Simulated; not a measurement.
**Redistribution: CH3Cl + C3H8S → CH4S + C3H7Cl**

Species: CH3Cl `CCl`, singlet; C3H8S (2-propanethiol) `CC(C)S`, singlet; CH4S (methanethiol) `CS`, singlet; C3H7Cl (2-chloropropane) `CC(C)Cl`, singlet. The partners trade Cl for SH; both sit on C, so the bond types are kept.

Shapes, held fixed at every level: PBE0-D4/def2-TZVP. Flexible molecules stand in one conformer, not always the lowest. Programs: an electronic-structure code. The zero-point and thermal change to 298 K, harmonic and unscaled (PBE0-D4/def2-TZVP), is -0.2 kJ/mol.

**The experiment to reproduce.** Tabulated heats of formation (Active Thermochemical Tables, CRC Handbook of Chemistry and Physics): CH3Cl -82.6 (ATcT); C3H8S -76.2 (CRC); CH4S -22.9 (CRC); C3H7Cl -144.9 (CRC) kJ/mol, which give ΔH(298 K) = -9.0 kJ/mol.

```json
{"level": "SPW92/def2-TZVPP", "kind": "LDA", "ΔH (kJ/mol)": "-10.9", "computed − measured": "-2.0"}
{"level": "PBE0-D4/def2-TZVPP", "kind": "global hybrid", "ΔH (kJ/mol)": "-10.2", "computed − measured": "-1.2"}
{"level": "wB97X-V/def2-TZVPP", "kind": "range-separated hybrid", "ΔH (kJ/mol)": "-10.7", "computed − measured": "-1.7"}
{"level": "B2PLYP/def2-TZVPP", "kind": "double hybrid", "ΔH (kJ/mol)": "-11.3", "computed − measured": "-2.3"}
{"level": "MP2/def2-SVP", "kind": "perturbation theory", "ΔH (kJ/mol)": "-8.3", "computed − measured": "+0.6"}
{"level": "CCSD/def2-TZVPP", "kind": "coupled cluster or CI", "ΔH (kJ/mol)": "-10.1", "computed − measured": "-1.1"}
{"level": "CCSD(T)/CBS estimate", "kind": "coupled cluster or CI", "ΔH (kJ/mol)": "-9.7", "computed − measured": "-0.7"}
```

All levels lie within 4 kJ/mol, near the uncertainty of the heats themselves, so they can't be ranked here. The heats of C3H7Cl come from older tables and can be uncertain by 10 kJ/mol or more. The CBS estimate extrapolates MP2 from def2-TZVPP and def2-QZVPP and adds CCSD(T) − MP2 in the triple-zeta set, cores frozen.

Cost: 28 of the runs behind this (inputs of 5 to 12 atoms) needed 0.2 s to 6.8 min of wall time each (median 2.7 s), on 2 to 4 threads of Arm Neoverse V1 or Intel Xeon 6975P-C (where recorded). Of these: CCSD(T)/def2-SVP single point (4 runs), 0.2 to 4.8 s each; PBE0-D4/def2-TZVPP single point (4 runs), 0.35 to 4.1 s each; CCSD(T)/def2-TZVPP single point (4 runs), 1.4 s to 6.8 min each; PBE0-D4/def2-TZVP vibrational analysis (4 runs), 7.5 s to 3.4 min each. This isn't a like-for-like benchmark. Some hosts were shared with other jobs. The program was a development build.
